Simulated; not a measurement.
**N³⁺ in [He] 2s2: an all-electron calculation**

What are the levels of the nitrogen ion N3+, how large are its shells, and how does its energy divide?

The numbers are computed with a radial shooting solver on a logarithmic mesh, Libxc functionals (non-relativistic Kohn-Sham, LDA (Slater exchange, VWN5 correlation), spin-polarised, spherical densities, point nucleus), except any that are marked as measured or tabulated.

## Step 1: The system

```
element       : nitrogen (Z = 7)
charge        : +3
electrons     : 4
configuration : [He] 2s2
```

The outer shells:

N³⁺
```
[He] core
2s [↑↓]
```

## Step 2: The run

The run's settings:

```text
Z 7
configuration [He] 2s2 2p0 3s0 3d0
relativity non-relativistic
functional lda,vwn5
spin polarised
nucleus point
```

What does the calculation give?

The runs gave:

```
                        quantity                   value
                    total energy       -50.72121 hartree
exchange-correlation share of it                  9.35 %
                            −T/E                  0.9962
          highest occupied level          2s, -67.757 eV
    most extended occupied level  2s up, <r> = 1.11 bohr
 radius at density 0.001 e/bohr³               2.42 bohr
    maxima of the radial density                       2
         ionisation energy, NIST        77.474 (exp.) eV
```

2 principal shells are occupied and 2 maxima appear in the radial density. The ratio −T/E is 0.9962; for a non-relativistic Coulomb system it is 1 up to the kinetic part of correlation. Minus the highest eigenvalue, 67.757 eV, is 87 % of the tabulated ionisation energy (77.474 eV); the potential of a semilocal functional falls off too fast, so its top eigenvalue is too shallow. 

**Sources of the measured values.**

From NIST: ionisation energy of N³⁺ 77.4735 eV.

The run behind this took 0.06 s of wall time on one thread (processor not recorded).
